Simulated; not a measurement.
# BNHO (sextet): one geometry, many settings

What do other methods and options give for BNHO (sextet) at this geometry, and how long do they take?

Program: an electronic-structure code, Gaussian basis. Level of theory: the settings change from run to run. These are calculated values, not measurements.

31 further runs of the same task are left out: 6 for a known fault of the program, 12 that didn't finish, 13 set aside as unsound or not needed. Runs told in other sessions of the task aren't counted.

## Step 1: The geometry

The geometry is a PBE0/def2-TZVP stationary point (not a proven minimum) of the parent state, kept for this charge and spin.

4 atoms, charge 0, spin multiplicity 6.

Atoms are counted from 1 here; the program's logs count them from 0.

Bond lengths: B1–O2 1.297 Å, B1–N3 1.456 Å, N3–H4 1.024 Å. Angles: O2–B1–N3 104.2°, B1–N3–H4 125.7°.

## Step 2: NEVPT2(5,7)/STO-3G

The input, in.yaml:

```yaml
crystal:
  periodic: [false, false, false]
  atoms:
    - {symbol: B, position_ang: [0.000000, -0.641441, 0.112037]}
    - {symbol: O, position_ang: [0.000000, 0.293033, 1.012076]}
    - {symbol: N, position_ang: [0.000000, 0.081208, -1.152009]}
    - {symbol: H, position_ang: [0.000000, 1.100079, -1.258002]}
basis:
  gaussian: {orbitals: STO-3G}
magnetization: {spin_polarized: false, initial_magnetization: 5}
correlation: {method: sc_nevpt2, electrons: outside_noble_gas, active_space: {window: {electrons: 5, orbitals: 7}}}
output: {forces: true}
```

Run with:

```
dft run in.yaml --threads 1 --pin off --events-out ev --progress --plain --max-ram 2393MiB
```

The program printed:

```text
Functional definition: HF
  name "HF"
  cite "Fock, Z. Phys. 61, 126 (1930) doi:10.1007/BF01340294"
  parent pbe
  exchange = exact_x
  correlation = 0
222 factors; integrals over basis functions are off by at most 3.8e-5 eV
mean field evaluation 1: about -4140.2542 eV, gradient 1.2e1 eV
mean field evaluation 2: about -4140.3770 eV, gradient 1.2e1 eV
mean field evaluation 4: about -4141.7191 eV, gradient 1.4e0 eV
mean field evaluation 8: about -4141.7453 eV, gradient 3.1e-2 eV
mean field evaluation 16: about -4138.7905 eV, gradient 1.9e1 eV
mean field evaluation 32: about -4141.5493 eV, gradient 2.3e-6 eV
mean field evaluation 64: about -4141.5493 eV, gradient 1.9e-4 eV
mean field -4141.74444890 eV, -152.2063011217 hartree, gradient 1.7e-6 eV, S^2 8.750000; 8 other end points of the search recorded, 0 dependent functions left out
reference -4141.74444890 eV, -152.2063011217 hartree; 13, 8 occupied and 3, 8 virtual orbitals, 222 factors
state -4141.74699767 eV, -152.2063947873 hartree
state -4141.74699767 eV, -152.2063947873 hartree; corrected -4143.10620186 eV, -152.2563446199 hartree
WARN: 2 active orbitals are nearly empty or full. The corrections depend on them more than the energy does, and are more stable in an active space without them
the calculation of the forces begins
Total energy: -4143.10620186 eV, -152.2563446199 hartree
Atom 0 at     0.000000    -0.641441     0.112037 Å, force     0.000000   -13.413767    -2.127804 eV/Å
Atom 1 at     0.000000     0.293033     1.012076 Å, force    -0.000000     9.273727     8.540781 eV/Å
Atom 2 at     0.000000     0.081208    -1.152009 Å, force    -0.000000     1.516315    -5.911055 eV/Å
Atom 3 at     0.000000     1.100079    -1.258002 Å, force     0.000000     2.623725    -0.501923 eV/Å
Dipole moment:     0.000000     0.446759    -0.372590 e Å
```

Run time: 0.63 s. Hardware: 1 thread of Arm Neoverse V1, shared host.

From the report: 9 determinants; active occupations 1.00, 1.00, 1.00, 1.00, 1.00, 0.00, 0.00. The report marks this result as in doubt.

## Step 3: HF (UHF)/cc-pVDZ

The input, in.yaml:

```yaml
crystal:
  periodic: [false, false, false]
  atoms:
    - {symbol: B, position_ang: [0.000000, -0.641441, 0.112037]}
    - {symbol: O, position_ang: [0.000000, 0.293033, 1.012076]}
    - {symbol: N, position_ang: [0.000000, 0.081208, -1.152009]}
    - {symbol: H, position_ang: [0.000000, 1.100079, -1.258002]}
basis:
  gaussian: {orbitals: cc-pVDZ, point_charges: [{charge: 0.50, position_ang: [4.575, -0.807, 0.307]}]}
magnetization: {spin_polarized: true, initial_magnetization: 5}
hamiltonian: {xc: hf}
output: {forces: true, orbitals: {seedname: orbitals}}
```

Same command.

The program printed (excerpt; [...] marks lines left out):

```text
Functional definition: HF
  name "HF"
  cite "Fock, Z. Phys. 61, 126 (1930) doi:10.1007/BF01340294"
  parent pbe
[...]
442 factors; integrals over basis functions are off by at most 1.4e-3 eV
[...]
mean field -4198.37087120 eV, -154.2872837588 hartree, gradient 7.5e-6 eV, S^2 8.771718; 3 other end points of the search recorded, 0 dependent functions left out
[...]
reference -4198.37087120 eV, -154.2872837588 hartree; 13, 8 occupied and 34, 39 virtual orbitals, 442 factors
Total energy: -4198.37087120 eV, -154.2872837588 hartree
Atom 0 at     0.000000    -0.641441     0.112037 Å, force     0.253491    -9.613059    -0.759306 eV/Å
Atom 1 at     0.000000     0.293033     1.012076 Å, force    -0.031430     6.190659     6.384073 eV/Å
Atom 2 at     0.000000     0.081208    -1.152009 Å, force    -0.115590     3.705425    -5.018819 eV/Å
Atom 3 at     0.000000     1.100079    -1.258002 Å, force    -0.046790    -0.242696    -0.643170 eV/Å
Dipole moment:    -0.061212     0.636821    -0.755885 e Å
```

It took 0.84 s on 1 thread of Arm Neoverse V1, shared host.

From the report: ⟨S²⟩ of the determinant 8.772 (pure sextet: 8.75).

## Step 4: HF (UHF)/cc-pVDZ

in.yaml: that of step 3 with these lines changed.

```diff
@@ -8,5 +8,6 @@
 basis:
-  gaussian: {orbitals: cc-pVDZ, point_charges: [{charge: 0.50, position_ang: [4.575, -0.807, 0.307]}]}
+  gaussian: {orbitals: cc-pVDZ}
 magnetization: {spin_polarized: true, initial_magnetization: 5}
 hamiltonian: {xc: hf}
-output: {forces: true, orbitals: {seedname: orbitals}}
+accuracy: high
+output: {orbitals: {seedname: orbitals}}
```

Launched as before.

The program printed:

```text
Functional definition: HF
  name "HF"
  cite "Fock, Z. Phys. 61, 126 (1930) doi:10.1007/BF01340294"
  parent pbe
  exchange = exact_x
  correlation = 0
1011 factors; integrals over basis functions are off by at most 3.1e-9 eV
mean field evaluation 1: about -4195.7472 eV, gradient 1.5e1 eV
mean field evaluation 2: about -4195.9332 eV, gradient 1.5e1 eV
mean field evaluation 4: about -4198.0999 eV, gradient 2.4e0 eV
mean field evaluation 8: about -4198.2734 eV, gradient 5.3e-1 eV
mean field evaluation 16: about -4198.2819 eV, gradient 2.1e-6 eV
mean field evaluation 32: about -4198.1823 eV, gradient 2.4e-1 eV
mean field evaluation 64: about -4187.8789 eV, gradient 2.1e1 eV
mean field evaluation 96: about -4190.9153 eV, gradient 2.6e1 eV
mean field evaluation 128: about -4198.0653 eV, gradient 4.8e-1 eV
mean field -4198.28193919 eV, -154.2840155675 hartree, gradient 6.1e-8 eV, S^2 8.771756; 3 other end points of the search recorded, 0 dependent functions left out
reference -4198.28193919 eV, -154.2840155675 hartree; 13, 8 occupied and 34, 39 virtual orbitals, 1011 factors
Total energy: -4198.28193919 eV, -154.2840155675 hartree
```

It took 1.2 s on 1 thread of Arm Neoverse V1, shared host.

From the report: ⟨S²⟩ of the determinant 8.772 (pure sextet: 8.75).

## Step 5: CCSDT on ROHF/STO-3G

in.yaml: that of step 4 with these lines changed.

```diff
@@ -8,6 +8,5 @@
 basis:
-  gaussian: {orbitals: cc-pVDZ}
-magnetization: {spin_polarized: true, initial_magnetization: 5}
-hamiltonian: {xc: hf}
-accuracy: high
-output: {orbitals: {seedname: orbitals}}
+  gaussian: {orbitals: STO-3G}
+magnetization: {spin_polarized: false, initial_magnetization: 5}
+correlation: {method: ccsdt, electrons: valence, diis_vectors: 4}
+scf: {lower_state_search: off}
```

Same command.

The program printed (excerpt; [...] marks lines left out):

```text
Functional definition: HF
  name "HF"
  cite "Fock, Z. Phys. 61, 126 (1930) doi:10.1007/BF01340294"
  parent pbe
[...]
273 factors; integrals over basis functions are off by at most 4.0e-8 eV
[...]
mean field -4141.74462379 eV, -152.2063075490 hartree, gradient 1.7e-6 eV, S^2 8.750000; 0 other end points of the search recorded, 0 dependent functions left out
3 core orbitals not correlated: weight in the atoms' cores, before any rotation towards them, 1.000 or more for the frozen orbitals, at most 0.000 for the correlated occupied ones
reference -4141.74462379 eV, -152.2063075490 hartree; 10, 5 occupied and 3, 8 virtual orbitals, 273 factors
second order -1.36171086 eV of doubles, -0.08444577 eV of singles
cycle   1  -1.78972337 eV  change   -3.4e-1 eV  update   7.2e-2
[...]
cycle  24  -2.20739739 eV  change   -1.0e-6 eV  update   1.4e-6
Total energy: -4143.95202118 eV, -152.2874279069 hartree
Checks for a lower state left out: stability, starts, cluster_reference, orbital_swaps, neighbouring_geometries, increment
```

It took 0.57 s on 1 thread of Arm Neoverse V1, shared host.

From the report: correlation -2.2074 eV; T1 0.036; largest double amplitude 0.07.

## Step 6: CCSD(T)/cc-pVDZ

The input, in.yaml:

```yaml
crystal:
  periodic: [false, false, false]
  atoms:
    - {symbol: B, position_ang: [0.000000, -0.641441, 0.112037]}
    - {symbol: O, position_ang: [0.000000, 0.293033, 1.012076]}
    - {symbol: N, position_ang: [0.000000, 0.081208, -1.152009]}
    - {symbol: H, position_ang: [0.000000, 1.100079, -1.258002]}
basis:
  gaussian: {orbitals: cc-pVDZ}
magnetization: {spin_polarized: true, initial_magnetization: 5}
hamiltonian: {xc: {name: r2SCAN}}
correlation: {method: ccsd_t, electrons: valence}
output: {forces: true}
```

Launched as before.

The program printed (excerpt; [...] marks lines left out):

```text
Functional definition: r2SCAN
  name "r2SCAN"
  cite "Furness, Kaplan, Ning, Perdew & Sun, J. Phys. Chem. Lett. 11, 8208 (2020) doi:10.1021/acs.jpclett.0c02405"
  cite "Furness, Kaplan, Ning, Perdew & Sun, J. Phys. Chem. Lett. 11, 9248 (2020) doi:10.1021/acs.jpclett.0c03077"
  parent r2scan
[...]
442 factors; integrals over basis functions are off by at most 1.4e-3 eV
[...]
mean field -4216.44469042 eV, -154.9514843642 hartree, gradient 3.0e-6 eV, S^2 8.761938; 7 other end points of the search recorded, 0 dependent functions left out
3 core orbitals not correlated: weight in the atoms' cores, before any rotation towards them, 1.000 or more for the frozen orbitals, at most 0.000 for the correlated occupied ones
reference -4197.62870084 eV, -154.2600095009 hartree; 10, 5 occupied and 34, 39 virtual orbitals, 442 factors
second order -8.46764507 eV of doubles, -0.32466359 eV of singles
cycle   1  -9.07079964 eV  change   -5.0e-1 eV  update   6.4e-2
[...]
cycle  18  -9.39265423 eV  change   -4.9e-8 eV  update   9.4e-8
perturbative correction -0.22404914 eV, -0.0082336542 hartree
WARN: these amplitudes may be one of several solutions (largest doubles amplitude 0.04, level shift 1.11 eV)
[...]
Total energy: -4207.24540421 eV, -154.6134168315 hartree
Atom 0 at     0.000000    -0.641441     0.112037 Å, force    -0.000000   -10.329488    -1.902652 eV/Å
Atom 1 at     0.000000     0.293033     1.012076 Å, force     0.000000     7.142098     7.028839 eV/Å
Atom 2 at     0.000000     0.081208    -1.152009 Å, force    -0.000000     2.541793    -4.602958 eV/Å
Atom 3 at     0.000000     1.100079    -1.258002 Å, force     0.000000     0.645598    -0.523229 eV/Å
Dipole moment:     0.000000     0.646152    -0.516557 e Å
```

Run time: 16 s. Hardware: 1 thread of Arm Neoverse V1, shared host.

From the report: ⟨S²⟩ of the determinant 8.762 (pure sextet: 8.75); correlation -9.6167 eV; T1 0.021; largest double amplitude 0.04. The orbitals are Kohn-Sham ones, so correlation energy and T1 don't compare with those on Hartree-Fock orbitals. The report flags that the cluster equations may have other roots.

## Step 7: BCCD(T) on ROHF/6-31G

in.yaml: that of step 6 with these lines changed.

```diff
@@ -8,6 +8,5 @@
 basis:
-  gaussian: {orbitals: cc-pVDZ}
-magnetization: {spin_polarized: true, initial_magnetization: 5}
-hamiltonian: {xc: {name: r2SCAN}}
-correlation: {method: ccsd_t, electrons: valence}
+  gaussian: {orbitals: 6-31G}
+magnetization: {spin_polarized: false, initial_magnetization: 5}
+correlation: {method: bccd_t, electrons: all}
 output: {forces: true}
```

Launched as before.

The program printed (excerpt; [...] marks lines left out):

```text
Functional definition: HF
  name "HF"
  cite "Fock, Z. Phys. 61, 126 (1930) doi:10.1007/BF01340294"
  parent pbe
[...]
365 factors; integrals over basis functions are off by at most 2.7e-4 eV
[...]
mean field -4196.12129898 eV, -154.2046135044 hartree, gradient 1.3e-6 eV, S^2 8.750000; 12 other end points of the search recorded, 0 dependent functions left out
[...]
determinant -4196.12129898 eV, -154.2046135044 hartree, with singles and doubles -4201.57100239 eV, -154.4048864109 hartree
determinant -4195.94590415 eV, -154.1981678632 hartree, with singles and doubles -4201.31311907 eV, -154.3954093733 hartree
determinant -4193.84483741 eV, -154.1209550846 hartree, with singles and doubles -4199.36503673 eV, -154.3238186680 hartree
determinant -4193.81824996 eV, -154.1199780138 hartree, with singles and doubles -4199.49794175 eV, -154.3287028375 hartree
[...]
determinant -4195.94590415 eV, -154.1981678632 hartree, with singles and doubles -4201.31768487 eV, -154.3955771637 hartree
[...]
reference -4196.12129898 eV, -154.2046135044 hartree; 13, 8 occupied and 16, 21 virtual orbitals, 365 factors
second order -4.52150747 eV of doubles, -0.11288032 eV of singles
cycle   1  -5.43902701 eV  change    1.4e-2 eV  update   2.1e-2
[...]
cycle  18  -5.43281802 eV  change    3.4e-8 eV  update   5.0e-8
perturbative correction -0.11401069 eV, -0.0041898154 hartree
[...]
Total energy: -4201.66812769 eV, -154.4084556997 hartree
Atom 0 at     0.000000    -0.641441     0.112037 Å, force     0.000000   -12.036468    -2.673081 eV/Å
Atom 1 at     0.000000     0.293033     1.012076 Å, force    -0.000000     8.455480     8.435269 eV/Å
Atom 2 at     0.000000     0.081208    -1.152009 Å, force    -0.000000     2.932822    -5.071746 eV/Å
Atom 3 at     0.000000     1.100079    -1.258002 Å, force     0.000000     0.648166    -0.690442 eV/Å
Dipole moment:     0.000000     0.602403    -0.604231 e Å
```

It took 7 s on 1 thread of Arm Neoverse V1, shared host.

From the report: correlation -5.5468 eV; largest double amplitude 0.04.

## Step 8: CCSD on UHF/def2-SVP

in.yaml: that of step 7 with these lines changed.

```diff
@@ -8,5 +8,5 @@
 basis:
-  gaussian: {orbitals: 6-31G}
-magnetization: {spin_polarized: false, initial_magnetization: 5}
-correlation: {method: bccd_t, electrons: all}
+  gaussian: {orbitals: def2-SVP}
+magnetization: {spin_polarized: true, initial_magnetization: 5}
+correlation: {method: ccsd, electrons: valence}
 output: {forces: true}
```

Same command.

The program printed (excerpt; [...] marks lines left out):

```text
Functional definition: HF
  name "HF"
  cite "Fock, Z. Phys. 61, 126 (1930) doi:10.1007/BF01340294"
  parent pbe
[...]
468 factors; integrals over basis functions are off by at most 1.1e-3 eV
[...]
mean field -4194.61040900 eV, -154.1490893216 hartree, gradient 2.3e-6 eV, S^2 8.771649; 14 other end points of the search recorded, 0 dependent functions left out
determinant -4194.61040900 eV, -154.1490893216 hartree, with singles and doubles -4203.40739747 eV, -154.4723726852 hartree
determinant -4194.40560242 eV, -154.1415628188 hartree, with singles and doubles -4203.10832966 eV, -154.4613821458 hartree
determinant -4192.78547570 eV, -154.0820242599 hartree, with singles and doubles -4201.55886850 eV, -154.4044404984 hartree
determinant -4192.25306625 eV, -154.0624585735 hartree, with singles and doubles -4201.23098985 eV, -154.3923911805 hartree
[...]
3 core orbitals not correlated: weight in the atoms' cores, before any rotation towards them, 1.000 or more for the frozen orbitals, at most 0.000 for the correlated occupied ones
reference -4194.61040900 eV, -154.1490893216 hartree; 10, 5 occupied and 34, 39 virtual orbitals, 468 factors
second order -7.76174116 eV of doubles, -0.00000000 eV of singles
cycle   1  -8.80147069 eV  change   -6.1e-7 eV  update   1.8e-6
[...]
cycle   6  -8.80147261 eV  change   -5.5e-8 eV  update   6.3e-8
[...]
Total energy: -4203.41188161 eV, -154.4725374744 hartree
Atom 0 at     0.000000    -0.641441     0.112037 Å, force     0.000000    -9.924257    -1.719415 eV/Å
Atom 1 at     0.000000     0.293033     1.012076 Å, force    -0.000000     6.791387     6.680402 eV/Å
Atom 2 at     0.000000     0.081208    -1.152009 Å, force     0.000000     2.719784    -4.422184 eV/Å
Atom 3 at     0.000000     1.100079    -1.258002 Å, force    -0.000000     0.413087    -0.538803 eV/Å
Dipole moment:    -0.000000     0.656886    -0.578420 e Å
```

Wall time 12 s (1 thread of Arm Neoverse V1, shared host).

From the report: ⟨S²⟩ of the determinant 8.772 (pure sextet: 8.75); correlation -8.8015 eV; T1 0.031; largest double amplitude 0.04.

## Step 9: MP2 on UHF/6-31G

in.yaml: that of step 8 with these lines changed.

```diff
@@ -8,5 +8,4 @@
 basis:
-  gaussian: {orbitals: def2-SVP}
+  gaussian: {orbitals: 6-31G, point_charges: [{charge: -1.00, position_ang: [3.776, -0.562, 0.839]}]}
 magnetization: {spin_polarized: true, initial_magnetization: 5}
-correlation: {method: ccsd, electrons: valence}
-output: {forces: true}
+correlation: {method: mp2, electrons: valence}
```

Launched as before.

The program printed (excerpt; [...] marks lines left out):

```text
Functional definition: HF
  name "HF"
  cite "Fock, Z. Phys. 61, 126 (1930) doi:10.1007/BF01340294"
  parent pbe
[...]
365 factors; integrals over basis functions are off by at most 2.7e-4 eV
[...]
mean field -4196.16986998 eV, -154.2063984557 hartree, gradient 2.3e-6 eV, S^2 8.767398; 7 other end points of the search recorded, 0 dependent functions left out
3 core orbitals not correlated: weight in the atoms' cores, before any rotation towards them, 1.000 or more for the frozen orbitals, at most 0.000 for the correlated occupied ones
reference -4196.16986998 eV, -154.2063984557 hartree; 10, 5 occupied and 16, 21 virtual orbitals, 365 factors
second order -4.43676551 eV of doubles, -0.00000000 eV of singles
Total energy: -4200.60663549 eV, -154.3694465809 hartree
```

Wall time 0.39 s (1 thread of Arm Neoverse V1, shared host).

From the report: ⟨S²⟩ of the determinant 8.767 (pure sextet: 8.75).

## Step 10: MRCISD+Q(5,8)/STO-3G

The input, in.yaml:

```yaml
crystal:
  periodic: [false, false, false]
  atoms:
    - {symbol: B, position_ang: [0.000000, -0.641441, 0.112037]}
    - {symbol: O, position_ang: [0.000000, 0.293033, 1.012076]}
    - {symbol: N, position_ang: [0.000000, 0.081208, -1.152009]}
    - {symbol: H, position_ang: [0.000000, 1.100079, -1.258002]}
basis:
  gaussian: {orbitals: STO-3G}
magnetization: {spin_polarized: false, initial_magnetization: 5}
correlation: {method: fic_mrcisd_q, electrons: all, active_space: {window: {electrons: 5, orbitals: 8}}}
accuracy: high
```

The command is unchanged.

The program printed (excerpt; [...] marks lines left out):

```text
Functional definition: HF
  name "HF"
  cite "Fock, Z. Phys. 61, 126 (1930) doi:10.1007/BF01340294"
  parent pbe
[...]
275 factors; integrals over basis functions are off by at most 2.9e-8 eV
[...]
mean field -4141.74462380 eV, -152.2063075491 hartree, gradient 1.3e-8 eV, S^2 8.750000; 8 other end points of the search recorded, 0 dependent functions left out
reference -4141.74462380 eV, -152.2063075491 hartree; 13, 8 occupied and 3, 8 virtual orbitals, 275 factors
state -4141.74722425 eV, -152.2064031140 hartree
contracted CI cycle   1: correlation 0.00000000 eV, 0.0000000000 hartree, residual 1.03e1 eV
contracted CI cycle   2: correlation -1.87565899 eV, -0.0689291967 hartree, residual 2.61e0 eV
contracted CI cycle   3: correlation -2.04072580 eV, -0.0749952899 hartree, residual 8.81e-1 eV
contracted CI cycle   4: correlation -2.07042420 eV, -0.0760866859 hartree, residual 4.94e-1 eV
[...]
contracted CI cycle   8: correlation -2.07840423 eV, -0.0763799465 hartree, residual 1.06e-2 eV
contracted CI cycle   9: correlation -2.07840684 eV, -0.0763800425 hartree, residual 4.25e-3 eV
contracted CI cycle  10: correlation -2.07840724 eV, -0.0763800572 hartree, residual 1.68e-3 eV
contracted CI cycle  11: correlation -2.07840730 eV, -0.0763800593 hartree, residual 6.02e-4 eV
contracted CI cycle  12: correlation -2.07840730 eV, -0.0763800596 hartree, residual 2.04e-4 eV
contracted CI cycle  13: correlation -2.07840730 eV, -0.0763800596 hartree, residual 7.84e-5 eV
contracted CI cycle  14: correlation -2.07840730 eV, -0.0763800596 hartree, residual 4.00e-5 eV
contracted CI cycle  15: correlation -2.07840730 eV, -0.0763800596 hartree, residual 2.44e-5 eV
contracted CI cycle  16: correlation -2.07840730 eV, -0.0763800596 hartree, residual 1.27e-5 eV
state -4141.74722425 eV, -152.2064031140 hartree; corrected -4143.97625556 eV, -152.2883185039 hartree
Total energy: -4143.97625556 eV, -152.2883185039 hartree
```

Run time: 1.2 s. Hardware: 1 thread of Arm Neoverse V1, shared host.

From the report: 25 determinants; active occupations 1.00, 1.00, 1.00, 1.00, 1.00, 0.00, 0.00, 0.00.

## Step 11: All runs side by side

Where basis and cores are those of an earlier UCCSDT(Q)/cc-pVDZ run (-4207.3315 eV), and the records show the same count of frozen orbitals and kind of state, the miss against it is given; a blank cell means that this couldn't be shown. † marks a result that the program doubts.

| level | correlated | functions | energy (eV) | from UCCSDT(Q) (meV) | time |
| --- | --- | --- | --- | --- | --- |
| NEVPT2(5,7)/STO-3G † | outside noble gas | 16 | -4143.1062 |  | 0.63 s |
| HF (UHF)/cc-pVDZ (beside a point charge) |  | 47 | -4198.3709 |  | 0.84 s |
| HF (UHF)/cc-pVDZ |  | 47 | -4198.2819 | 9049.5 | 1.2 s |
| CCSDT on ROHF/STO-3G | valence | 16 | -4143.9520 |  | 0.57 s |
| CCSD(T)/cc-pVDZ (on r2SCAN orbitals) † | valence | 47 | -4207.2454 | 86.1 | 16 s |
| BCCD(T) on ROHF/6-31G | all | 29 | -4201.6681 |  | 7 s |
| CCSD on UHF/def2-SVP | valence | 47 | -4203.4119 |  | 12 s |
| MP2 on UHF/6-31G (beside a point charge) | valence | 29 | -4200.6066 |  | 0.39 s |
| MRCISD+Q(5,8)/STO-3G | all | 16 | -4143.9763 |  | 1.2 s |

## Step 12: What came out

| quantity | value |
| --- | --- |
| runs | 9 |
| quickest | MP2 on UHF/6-31G (beside a point charge), 0.39 s |
| slowest | CCSD(T)/cc-pVDZ (on r2SCAN orbitals) †, 16 s |

Total energies in different bases, with other cores or another treatment of relativity can't be set against each other. CCSD(T)/cc-pVDZ (on r2SCAN orbitals) † took 41 times as long as MP2 on UHF/6-31G (beside a point charge); the jobs differ in more than the method. Hartree-Fock, CASSCF and CASCI lack dynamic correlation by design. Cores frozen from Kohn-Sham orbitals shift the total energy.
